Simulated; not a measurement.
Li (bcc (W type)): measured values beside static-lattice DFT from the program (plane waves, PAW), each functional on its own relaxed cell.

Basis and source of the measured values:
- a, V: static lattice; 0 K; as given in Gábor I. Csonka, John P. Perdew, Adrienn Ruzsinszky et al., Physical Review B (2009), arXiv:0903.4037
- B₀: static lattice; 0 K; corrected for temperature and zero-point phonon effects; as given in H. Levämäki, M. P. J. Punkkinen, K. Kokko et al., Physical Review B (2014), arXiv:1402.3671

```tsv
quantity	measured	PBEsol
a (Å)	3.449	3.434
V (Å³/atom)	20.51	20.24
B₀ (GPa)	13.8	13.7
```

Errors where the measurement is reduced to the static lattice: a: PBEsol -0.4 %; V: PBEsol -1.3 %; B₀: PBEsol -0.5 %.

The cell was relaxed under the symmetry of its start.

Potentials: the earlier of the program's two PAW sets. The files were generated under PBE; for other functionals the program regenerates the frozen cores, and for LDA and PBEsol the local potential too.

The program is a plane-wave DFT code.
